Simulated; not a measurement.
# BeNaH (singlet): wB97M-V, B2PLYP, RKS PBE0 over a scan of the distance Be1–H3, cc-pVTZ

Aim: run BeNaH (singlet) with these functionals over a scan of the distance Be1–H3, and hold them against the top wave-function level at the same points.

Method: cc-pVTZ, all electrons in the functionals, frozen cores in the correlation of double hybrids and RPA; program: unnamed code, Gaussian basis.

Plan: wB97M-V, B2PLYP, RKS PBE0, at 1.084 Å; 1.216 Å; 1.369 Å; 1.475 Å; 1.680 Å; 1.862 Å; 2.159 Å; 2.572 Å; 2.997 Å; 3.628 Å; 4.566 Å (not every functional at every point).

34 further runs of the same task are left out: 22 for a known fault of the program, 10 that didn't finish, 2 set aside as unsound or not needed. Runs told in other sessions of the task aren't counted.

## Step 1: The geometry

The geometry derives from a PBE0/def2-TZVP stationary point (not a proven minimum). One bond is set to the value named and the two fragments are kept rigid.

3 atoms, charge 0, spin multiplicity 1.

Atoms are counted from 1 here; the program's logs count them from 0.

Bond lengths: Be1–H3 1.369 Å.

As a file:

| atom | x (Å) | y (Å) | z (Å) |
| --- | --- | --- | --- |
| Be1 | 0.0000 | 0.0000 | 0.4361 |
| Na2 | 0.0000 | 0.0000 | -2.2413 |
| H3 | 0.0000 | 0.0000 | 1.8052 |

No dispersion term is added; wB97M-V holds VV10 nonlocal correlation.

The geometry shown and the zero of energy belong to the point 1.369 Å. The yardstick, FCI, and other wave-function levels (R restricted, U unrestricted, valence and pair active spaces) come from earlier runs.

## Step 2: wB97M-V, 1.084 Å

in.yaml

```yaml
crystal:
  periodic: [false, false, false]
  atoms:
    - {symbol: Be, position_ang: [0.000000, 0.000000, 0.531133]}
    - {symbol: Na, position_ang: [0.000000, 0.000000, -2.146267]}
    - {symbol: H, position_ang: [0.000000, 0.000000, 1.615133]}
basis:
  gaussian: {orbitals: cc-pVTZ}
magnetization: {spin_polarized: true, initial_magnetization: 0}
hamiltonian: {xc: {name: wB97M-V}}
output: {forces: true, orbitals: {seedname: orbitals}}
```

Launch:

```
> dft run in.yaml --threads 1 --pin off --events-out ev --progress --plain --max-ram 2393MiB
```

Log (excerpt; [...] marks lines left out):

```text
Functional definition: wB97M-V
  name "wB97M-V"
  cite "Mardirossian & Head-Gordon, J. Chem. Phys. 144, 214110 (2016) doi:10.1063/1.4952647"
  cite "Becke, J. Chem. Phys. 107, 8554 (1997) doi:10.1063/1.475007"
  cite "Vydrov & Van Voorhis, J. Chem. Phys. 133, 244103 (2010) doi:10.1063/1.3521275"
  # Of w^i u^j: cxij and so on, Table III.
[...]
  gx(w, u) = 1 - cx + cx01*u + cx10*w
  gss(w, u) = css00 + css04*u^4 + css10*w + css20*w^2 + css43*w^4*u^3
  gos(w, u) = cos00 + cos10*w + (cos20 + cos21*u)*w^2 + (cos60 + cos61*u)*w^6
[...]
      + integral(e_c_pw_mod_opposite_spin*gos(b97_w_opposite, b97_u_opposite)) + vv10(b, c)
486 factors; their error is unknown
168 factors; integrals over basis functions are off by at most 8.7e-5 eV
[...]
mean field -4830.86625775 eV, -177.5310604935 hartree, gradient 8.1e-5 eV, S^2 0.000000; 0 other end points of the search recorded, 0 dependent functions left out
[...]
reference -4830.86631543 eV, -177.5310626131 hartree; 8, 8 occupied and 70, 70 virtual orbitals, 486 factors
Total energy: -4830.86631543 eV, -177.5310626131 hartree
Atom 0 at     0.000000     0.000000     0.531133 Å, force    -0.000000    -0.000000    -6.827711 eV/Å
Atom 1 at     0.000000     0.000000    -2.146267 Å, force     0.000000     0.000000     0.140405 eV/Å
Atom 2 at     0.000000     0.000000     1.615133 Å, force     0.000000     0.000000     6.687306 eV/Å
Dipole moment:     0.000000    -0.000000    -0.952213 e Å
```

It took 8 s on 1 thread of Intel Xeon at 2.60GHz, shared host; peak memory 0.27 GiB.

From the report: ⟨S²⟩ of the determinant 0.000 (pure singlet: 0.00).

## Step 3: wB97M-V, 1.216 Å

in.yaml

```yaml
crystal:
  periodic: [false, false, false]
  atoms:
    - {symbol: Be, position_ang: [0.000000, 0.000000, 0.487133]}
    - {symbol: Na, position_ang: [0.000000, 0.000000, -2.190267]}
    - {symbol: H, position_ang: [0.000000, 0.000000, 1.703133]}
basis:
  gaussian: {orbitals: cc-pVTZ}
hamiltonian: {xc: {name: wB97M-V}}
output: {forces: true, orbitals: {seedname: orbitals}}
```

Same command.

Log (excerpt; [...] marks lines left out):

```text
Functional definition: wB97M-V
  name "wB97M-V"
  cite "Mardirossian & Head-Gordon, J. Chem. Phys. 144, 214110 (2016) doi:10.1063/1.4952647"
  cite "Becke, J. Chem. Phys. 107, 8554 (1997) doi:10.1063/1.475007"
  cite "Vydrov & Van Voorhis, J. Chem. Phys. 133, 244103 (2010) doi:10.1063/1.3521275"
  # Of w^i u^j: cxij and so on, Table III.
[...]
  gx(w, u) = 1 - cx + cx01*u + cx10*w
[...]
reference -4831.44506363 eV, -177.5523312173 hartree; 8, 8 occupied and 70, 70 virtual orbitals, 486 factors
Total energy: -4831.44506363 eV, -177.5523312173 hartree
Atom 0 at     0.000000     0.000000     0.487133 Å, force    -0.000000    -0.000000    -2.612035 eV/Å
Atom 1 at     0.000000     0.000000    -2.190267 Å, force     0.000000    -0.000000     0.142050 eV/Å
Atom 2 at     0.000000     0.000000     1.703133 Å, force     0.000000     0.000000     2.469985 eV/Å
Dipole moment:    -0.000000    -0.000000    -1.031315 e Å
```

It took 4.3 s on 1 thread of Intel Xeon at 2.60GHz, shared host.

## Step 4: wB97M-V, 1.369 Å

in.yaml

```yaml
crystal:
  periodic: [false, false, false]
  atoms:
    - {symbol: Be, position_ang: [0.000000, 0.000000, 0.436100]}
    - {symbol: Na, position_ang: [0.000000, 0.000000, -2.241300]}
    - {symbol: H, position_ang: [0.000000, 0.000000, 1.805200]}
basis:
  gaussian: {orbitals: cc-pVTZ}
hamiltonian: {xc: {name: wB97M-V}}
output: {forces: true, orbitals: {seedname: orbitals}}
```

Same command.

Log (excerpt; [...] marks lines left out):

```text
Functional definition: wB97M-V
  name "wB97M-V"
  cite "Mardirossian & Head-Gordon, J. Chem. Phys. 144, 214110 (2016) doi:10.1063/1.4952647"
  cite "Becke, J. Chem. Phys. 107, 8554 (1997) doi:10.1063/1.475007"
  cite "Vydrov & Van Voorhis, J. Chem. Phys. 133, 244103 (2010) doi:10.1063/1.3521275"
  # Of w^i u^j: cxij and so on, Table III.
[...]
  gx(w, u) = 1 - cx + cx01*u + cx10*w
[...]
reference -4831.59521083 eV, -177.5578490253 hartree; 8, 8 occupied and 70, 70 virtual orbitals, 486 factors
Total energy: -4831.59521083 eV, -177.5578490253 hartree
Atom 0 at     0.000000     0.000000     0.436100 Å, force     0.000000    -0.000000     0.069546 eV/Å
Atom 1 at     0.000000     0.000000    -2.241300 Å, force    -0.000000     0.000000     0.147298 eV/Å
Atom 2 at     0.000000     0.000000     1.805200 Å, force    -0.000000     0.000000    -0.216844 eV/Å
Dipole moment:    -0.000000    -0.000000    -1.146274 e Å
```

It took 4.3 s on 1 thread of Intel Xeon at 2.60GHz, shared host.

## Step 5: wB97M-V, 1.475 Å

in.yaml

```yaml
crystal:
  periodic: [false, false, false]
  atoms:
    - {symbol: Be, position_ang: [0.000000, 0.000000, -0.400800]}
    - {symbol: Na, position_ang: [0.000000, 0.000000, 2.276600]}
    - {symbol: H, position_ang: [0.000000, 0.000000, -1.875800]}
basis:
  gaussian: {orbitals: cc-pVTZ}
hamiltonian: {xc: {name: wB97M-V}}
output: {orbitals: {seedname: orbitals}}
```

Launched as before.

Log (excerpt; [...] marks lines left out):

```text
Functional definition: wB97M-V
  name "wB97M-V"
  cite "Mardirossian & Head-Gordon, J. Chem. Phys. 144, 214110 (2016) doi:10.1063/1.4952647"
  cite "Becke, J. Chem. Phys. 107, 8554 (1997) doi:10.1063/1.475007"
  cite "Vydrov & Van Voorhis, J. Chem. Phys. 133, 244103 (2010) doi:10.1063/1.3521275"
  # Of w^i u^j: cxij and so on, Table III.
[...]
  gx(w, u) = 1 - cx + cx01*u + cx10*w
[...]
      + integral(e_c_pw_mod_opposite_spin*gos(b97_w_opposite, b97_u_opposite)) + vv10(b, c)
486 factors; their error is unknown
168 factors; integrals over basis functions are off by at most 9.0e-5 eV
[...]
mean field -4831.51250888 eV, -177.5548097845 hartree, gradient 2.0e-5 eV, S^2 0.000000; 0 other end points of the search recorded, 0 dependent functions left out
reference -4831.51257315 eV, -177.5548121462 hartree; 8, 8 occupied and 70, 70 virtual orbitals, 486 factors
Total energy: -4831.51257315 eV, -177.5548121462 hartree
```

Run time: 3.6 s. Hardware: 1 thread of Intel Xeon at 2.60GHz, shared host.

From 1.369 Å: +0.083 eV.

## Step 6: wB97M-V, 1.680 Å

in.yaml

```yaml
crystal:
  periodic: [false, false, false]
  atoms:
    - {symbol: Be, position_ang: [0.000000, 0.000000, 0.332467]}
    - {symbol: Na, position_ang: [0.000000, 0.000000, -2.344933]}
    - {symbol: H, position_ang: [0.000000, 0.000000, 2.012467]}
basis:
  gaussian: {orbitals: cc-pVTZ}
hamiltonian: {xc: {name: wB97M-V}}
output: {forces: true, orbitals: {seedname: orbitals}}
```

The command is unchanged.

Log (excerpt; [...] marks lines left out):

```text
Functional definition: wB97M-V
  name "wB97M-V"
  cite "Mardirossian & Head-Gordon, J. Chem. Phys. 144, 214110 (2016) doi:10.1063/1.4952647"
  cite "Becke, J. Chem. Phys. 107, 8554 (1997) doi:10.1063/1.475007"
  cite "Vydrov & Van Voorhis, J. Chem. Phys. 133, 244103 (2010) doi:10.1063/1.3521275"
  # Of w^i u^j: cxij and so on, Table III.
[...]
  gx(w, u) = 1 - cx + cx01*u + cx10*w
[...]
reference -4831.13627083 eV, -177.5409832912 hartree; 8, 8 occupied and 70, 70 virtual orbitals, 486 factors
Total energy: -4831.13627083 eV, -177.5409832912 hartree
Atom 0 at     0.000000     0.000000     0.332467 Å, force     0.000000    -0.000000     2.077996 eV/Å
Atom 1 at     0.000000     0.000000    -2.344933 Å, force     0.000000    -0.000000     0.159131 eV/Å
Atom 2 at     0.000000     0.000000     2.012467 Å, force    -0.000000     0.000000    -2.237128 eV/Å
Dipole moment:    -0.000000     0.000000    -1.435443 e Å
```

Run time: 4 s. Hardware: 1 thread of Intel Xeon at 2.60GHz, shared host.

From 1.369 Å: +0.459 eV.

## Step 7: wB97M-V, 1.862 Å

in.yaml

```yaml
crystal:
  periodic: [false, false, false]
  atoms:
    - {symbol: Be, position_ang: [0.000000, 0.000000, 0.271800]}
    - {symbol: Na, position_ang: [0.000000, 0.000000, -2.405600]}
    - {symbol: H, position_ang: [0.000000, 0.000000, 2.133800]}
basis:
  gaussian: {orbitals: cc-pVTZ}
hamiltonian: {xc: {name: wB97M-V}}
output: {orbitals: {seedname: orbitals}}
```

Same command.

Log (excerpt; [...] marks lines left out):

```text
Functional definition: wB97M-V
  name "wB97M-V"
  cite "Mardirossian & Head-Gordon, J. Chem. Phys. 144, 214110 (2016) doi:10.1063/1.4952647"
  cite "Becke, J. Chem. Phys. 107, 8554 (1997) doi:10.1063/1.475007"
  cite "Vydrov & Van Voorhis, J. Chem. Phys. 133, 244103 (2010) doi:10.1063/1.3521275"
  # Of w^i u^j: cxij and so on, Table III.
[...]
  gx(w, u) = 1 - cx + cx01*u + cx10*w
[...]
      + integral(e_c_pw_mod_opposite_spin*gos(b97_w_opposite, b97_u_opposite)) + vv10(b, c)
486 factors; their error is unknown
168 factors; integrals over basis functions are off by at most 9.3e-5 eV
[...]
mean field -4830.70117192 eV, -177.5249937011 hartree, gradient 3.7e-5 eV, S^2 0.000000; 0 other end points of the search recorded, 0 dependent functions left out
reference -4830.70124021 eV, -177.5249962110 hartree; 8, 8 occupied and 70, 70 virtual orbitals, 486 factors
Total energy: -4830.70124021 eV, -177.5249962110 hartree
```

It took 3.5 s on 1 thread of Intel Xeon at 2.60GHz, shared host.

From 1.369 Å: +0.894 eV.

## Step 8: wB97M-V, 2.159 Å

in.yaml

```yaml
crystal:
  periodic: [false, false, false]
  atoms:
    - {symbol: Be, position_ang: [0.000000, 0.000000, 0.172800]}
    - {symbol: Na, position_ang: [0.000000, 0.000000, -2.504600]}
    - {symbol: H, position_ang: [0.000000, 0.000000, 2.331800]}
basis:
  gaussian: {orbitals: cc-pVTZ}
hamiltonian: {xc: {name: wB97M-V}}
output: {forces: true, orbitals: {seedname: orbitals}}
```

Same command.

Log (excerpt; [...] marks lines left out):

```text
Functional definition: wB97M-V
  name "wB97M-V"
  cite "Mardirossian & Head-Gordon, J. Chem. Phys. 144, 214110 (2016) doi:10.1063/1.4952647"
  cite "Becke, J. Chem. Phys. 107, 8554 (1997) doi:10.1063/1.475007"
  cite "Vydrov & Van Voorhis, J. Chem. Phys. 133, 244103 (2010) doi:10.1063/1.3521275"
  # Of w^i u^j: cxij and so on, Table III.
[...]
  gx(w, u) = 1 - cx + cx01*u + cx10*w
[...]
reference -4829.97488004 eV, -177.4983029668 hartree; 8, 8 occupied and 70, 70 virtual orbitals, 486 factors
Total energy: -4829.97488004 eV, -177.4983029668 hartree
Atom 0 at     0.000000     0.000000     0.172800 Å, force     0.000000     0.000000     2.191232 eV/Å
Atom 1 at     0.000000     0.000000    -2.504600 Å, force    -0.000000    -0.000000     0.157723 eV/Å
Atom 2 at     0.000000     0.000000     2.331800 Å, force    -0.000000    -0.000000    -2.348955 eV/Å
Dipole moment:    -0.000000    -0.000000    -1.950762 e Å
```

Wall time 4 s (1 thread of Intel Xeon at 2.60GHz, shared host).

From 1.369 Å: +1.620 eV.

## Step 9: wB97M-V, 2.572 Å

in.yaml

```yaml
crystal:
  periodic: [false, false, false]
  atoms:
    - {symbol: Be, position_ang: [0.000000, 0.000000, 0.035133]}
    - {symbol: Na, position_ang: [0.000000, 0.000000, -2.642267]}
    - {symbol: H, position_ang: [0.000000, 0.000000, 2.607133]}
basis:
  gaussian: {orbitals: cc-pVTZ}
magnetization: {spin_polarized: true, initial_magnetization: 0}
hamiltonian: {xc: {name: wB97M-V}}
output: {forces: true, orbitals: {seedname: orbitals}}
```

Launched as before.

Log (excerpt; [...] marks lines left out):

```text
Functional definition: wB97M-V
  name "wB97M-V"
  cite "Mardirossian & Head-Gordon, J. Chem. Phys. 144, 214110 (2016) doi:10.1063/1.4952647"
  cite "Becke, J. Chem. Phys. 107, 8554 (1997) doi:10.1063/1.475007"
  cite "Vydrov & Van Voorhis, J. Chem. Phys. 133, 244103 (2010) doi:10.1063/1.3521275"
  # Of w^i u^j: cxij and so on, Table III.
[...]
  gx(w, u) = 1 - cx + cx01*u + cx10*w
[...]
reference -4829.09561167 eV, -177.4659904502 hartree; 8, 8 occupied and 70, 70 virtual orbitals, 486 factors
Total energy: -4829.09561167 eV, -177.4659904502 hartree
Atom 0 at     0.000000     0.000000     0.035133 Å, force     0.000000     0.000000     1.770498 eV/Å
Atom 1 at     0.000000     0.000000    -2.642267 Å, force     0.000000     0.000000     0.131222 eV/Å
Atom 2 at     0.000000     0.000000     2.607133 Å, force    -0.000000     0.000000    -1.901721 eV/Å
Dipole moment:     0.000000    -0.000000    -2.376035 e Å
```

Run time: 13 s. Hardware: 1 thread of Intel Xeon at 2.60GHz, shared host; peak memory 0.3 GiB.

From the report: ⟨S²⟩ of the determinant 0.000 (pure singlet: 0.00).

From 1.369 Å: +2.500 eV.

## Step 10: wB97M-V, 2.997 Å

in.yaml

```yaml
crystal:
  periodic: [false, false, false]
  atoms:
    - {symbol: Be, position_ang: [0.000000, 0.000000, 0.106533]}
    - {symbol: Na, position_ang: [0.000000, 0.000000, 2.783933]}
    - {symbol: H, position_ang: [0.000000, 0.000000, -2.890467]}
basis:
  gaussian: {orbitals: cc-pVTZ}
magnetization: {spin_polarized: true, initial_magnetization: 0}
hamiltonian: {xc: {name: wB97M-V}}
output: {orbitals: {seedname: orbitals}}
```

The command is unchanged.

Log (excerpt; [...] marks lines left out):

```text
Functional definition: wB97M-V
  name "wB97M-V"
  cite "Mardirossian & Head-Gordon, J. Chem. Phys. 144, 214110 (2016) doi:10.1063/1.4952647"
  cite "Becke, J. Chem. Phys. 107, 8554 (1997) doi:10.1063/1.475007"
  cite "Vydrov & Van Voorhis, J. Chem. Phys. 133, 244103 (2010) doi:10.1063/1.3521275"
  # Of w^i u^j: cxij and so on, Table III.
[...]
  gx(w, u) = 1 - cx + cx01*u + cx10*w
[...]
      + integral(e_c_pw_mod_opposite_spin*gos(b97_w_opposite, b97_u_opposite)) + vv10(b, c)
486 factors; their error is unknown
168 factors; integrals over basis functions are off by at most 9.5e-5 eV
[...]
mean field -4828.38898242 eV, -177.4400223043 hartree, gradient 8.6e-6 eV, S^2 0.205617; 6 other end points of the search recorded, 0 dependent functions left out
reference -4828.38903601 eV, -177.4400242739 hartree; 8, 8 occupied and 70, 70 virtual orbitals, 486 factors
Total energy: -4828.38903601 eV, -177.4400242739 hartree
```

It took 19 s on 1 thread of Intel Xeon at 2.60GHz, shared host; peak memory 0.29 GiB.

From the report: ⟨S²⟩ of the determinant 0.206 (pure singlet: 0.00).

From 1.369 Å: +3.206 eV.

## Step 11: wB97M-V, 3.628 Å

in.yaml

```yaml
crystal:
  periodic: [false, false, false]
  atoms:
    - {symbol: Be, position_ang: [0.000000, 0.000000, -0.316867]}
    - {symbol: Na, position_ang: [0.000000, 0.000000, -2.994267]}
    - {symbol: H, position_ang: [0.000000, 0.000000, 3.311133]}
basis:
  gaussian: {orbitals: cc-pVTZ}
magnetization: {spin_polarized: true, initial_magnetization: 0}
hamiltonian: {xc: {name: wB97M-V}}
output: {orbitals: {seedname: orbitals}}
```

The command is unchanged.

Log (excerpt; [...] marks lines left out):

```text
Functional definition: wB97M-V
  name "wB97M-V"
  cite "Mardirossian & Head-Gordon, J. Chem. Phys. 144, 214110 (2016) doi:10.1063/1.4952647"
  cite "Becke, J. Chem. Phys. 107, 8554 (1997) doi:10.1063/1.475007"
  cite "Vydrov & Van Voorhis, J. Chem. Phys. 133, 244103 (2010) doi:10.1063/1.3521275"
  # Of w^i u^j: cxij and so on, Table III.
[...]
  gx(w, u) = 1 - cx + cx01*u + cx10*w
[...]
      + integral(e_c_pw_mod_opposite_spin*gos(b97_w_opposite, b97_u_opposite)) + vv10(b, c)
486 factors; their error is unknown
168 factors; integrals over basis functions are off by at most 9.5e-5 eV
[...]
mean field -4827.99310672 eV, -177.4254741408 hartree, gradient 2.5e-5 eV, S^2 0.882233; 6 other end points of the search recorded, 0 dependent functions left out
reference -4827.99315958 eV, -177.4254760834 hartree; 8, 8 occupied and 70, 70 virtual orbitals, 486 factors
Total energy: -4827.99315958 eV, -177.4254760834 hartree
```

Run time: 27 s. Hardware: 1 thread of Intel Xeon at 2.60GHz, shared host; peak memory 0.29 GiB.

From the report: ⟨S²⟩ of the determinant 0.882 (pure singlet: 0.00). The determinant of wB97M-V (⟨S²⟩ 0.88) is far from a pure spin state, so its energy mixes those of several spin states; that is harmless only where they are near-degenerate.

From 1.369 Å: +3.602 eV.

## Step 12: wB97M-V, 4.566 Å

in.yaml

```yaml
crystal:
  periodic: [false, false, false]
  atoms:
    - {symbol: Be, position_ang: [0.000000, 0.000000, -0.629533]}
    - {symbol: Na, position_ang: [0.000000, 0.000000, -3.306933]}
    - {symbol: H, position_ang: [0.000000, 0.000000, 3.936467]}
basis:
  gaussian: {orbitals: cc-pVTZ}
magnetization: {spin_polarized: true, initial_magnetization: 0}
hamiltonian: {xc: {name: wB97M-V}}
output: {orbitals: {seedname: orbitals}}
```

Same command.

Log (excerpt; [...] marks lines left out):

```text
Functional definition: wB97M-V
  name "wB97M-V"
  cite "Mardirossian & Head-Gordon, J. Chem. Phys. 144, 214110 (2016) doi:10.1063/1.4952647"
  cite "Becke, J. Chem. Phys. 107, 8554 (1997) doi:10.1063/1.475007"
  cite "Vydrov & Van Voorhis, J. Chem. Phys. 133, 244103 (2010) doi:10.1063/1.3521275"
  # Of w^i u^j: cxij and so on, Table III.
[...]
  gx(w, u) = 1 - cx + cx01*u + cx10*w
[...]
      + integral(e_c_pw_mod_opposite_spin*gos(b97_w_opposite, b97_u_opposite)) + vv10(b, c)
486 factors; their error is unknown
168 factors; integrals over basis functions are off by at most 9.5e-5 eV
[...]
mean field -4827.91134807 eV, -177.4224695657 hartree, gradient 2.9e-5 eV, S^2 1.004141; 4 other end points of the search recorded, 0 dependent functions left out
reference -4827.91140036 eV, -177.4224714875 hartree; 8, 8 occupied and 70, 70 virtual orbitals, 486 factors
Total energy: -4827.91140036 eV, -177.4224714875 hartree
```

Run time: 46 s. Hardware: 1 thread of Intel Xeon at 2.60GHz, shared host; peak memory 0.29 GiB.

From the report: ⟨S²⟩ of the determinant 1.004 (pure singlet: 0.00). The determinant of wB97M-V (⟨S²⟩ 1.00) is far from a pure spin state, so its energy mixes those of several spin states; that is harmless only where they are near-degenerate.

From 1.369 Å: +3.684 eV.

## Step 13: B2PLYP, 1.084 Å

in.yaml

```yaml
crystal:
  periodic: [false, false, false]
  atoms:
    - {symbol: Be, position_ang: [0.000000, 0.000000, 0.531133]}
    - {symbol: Na, position_ang: [0.000000, 0.000000, -2.146267]}
    - {symbol: H, position_ang: [0.000000, 0.000000, 1.615133]}
basis:
  gaussian: {orbitals: cc-pVTZ}
magnetization: {spin_polarized: true, initial_magnetization: 0}
hamiltonian: {xc: {name: B2PLYP}}
correlation: {electrons: outside_noble_gas}
```

Same command.

Log (excerpt; [...] marks lines left out):

```text
Functional definition: B2PLYP
  name "B2PLYP"
  cite "Grimme, J. Chem. Phys. 124, 034108 (2006) doi:10.1063/1.2148954"
  cite "Becke, Phys. Rev. A 38, 3098 (1988) doi:10.1103/PhysRevA.38.3098"
  cite "Lee, Yang & Parr, Phys. Rev. B 37, 785 (1988) doi:10.1103/PhysRevB.37.785"
[...]
443 factors; integrals over basis functions are off by at most 1.5e-3 eV
[...]
mean field -4827.35164690 eV, -177.4019009272 hartree, gradient 2.7e-6 eV, S^2 0.000000; 4 other end points of the search recorded, 0 dependent functions left out
6 core orbitals not correlated: weight in the atoms' cores, before any rotation towards them, 1.000 or more for the frozen orbitals, at most 0.000 for the correlated occupied ones
reference -4827.35178609 eV, -177.4019060423 hartree; 2, 2 occupied and 70, 70 virtual orbitals, 443 factors
second order -2.08438619 eV of doubles, -0.00000000 eV of singles
Total energy: -4827.91457036 eV, -177.4225879827 hartree
```

Wall time 3.7 s (1 thread of Intel Xeon at 2.60GHz, shared host).

From the report: ⟨S²⟩ of the determinant 0.000 (pure singlet: 0.00).

## Step 14: B2PLYP, 1.216 Å

in.yaml

```yaml
crystal:
  periodic: [false, false, false]
  atoms:
    - {symbol: Be, position_ang: [0.000000, 0.000000, 0.487133]}
    - {symbol: Na, position_ang: [0.000000, 0.000000, -2.190267]}
    - {symbol: H, position_ang: [0.000000, 0.000000, 1.703133]}
basis:
  gaussian: {orbitals: cc-pVTZ}
hamiltonian: {xc: {name: B2PLYP}}
correlation: {electrons: outside_noble_gas}
```

Same command.

Log (excerpt; [...] marks lines left out):

```text
Functional definition: B2PLYP
  name "B2PLYP"
  cite "Grimme, J. Chem. Phys. 124, 034108 (2006) doi:10.1063/1.2148954"
  cite "Becke, Phys. Rev. A 38, 3098 (1988) doi:10.1103/PhysRevA.38.3098"
  cite "Lee, Yang & Parr, Phys. Rev. B 37, 785 (1988) doi:10.1103/PhysRevB.37.785"
[...]
445 factors; integrals over basis functions are off by at most 2.2e-3 eV
[...]
mean field -4827.94012688 eV, -177.4235271673 hartree, gradient 5.2e-6 eV, S^2 0.000000; 0 other end points of the search recorded, 0 dependent functions left out
6 core orbitals not correlated: weight in the atoms' cores, before any rotation towards them, 1.000 or more for the frozen orbitals, at most 0.000 for the correlated occupied ones
reference -4827.94026790 eV, -177.4235323499 hartree; 2, 2 occupied and 70, 70 virtual orbitals, 445 factors
second order -2.07491426 eV of doubles, -0.00000000 eV of singles
Total energy: -4828.50049475 eV, -177.4441203069 hartree
```

It took 1.7 s on 1 thread of Intel Xeon at 2.60GHz, shared host.

(Continued in part 2 of 2.)
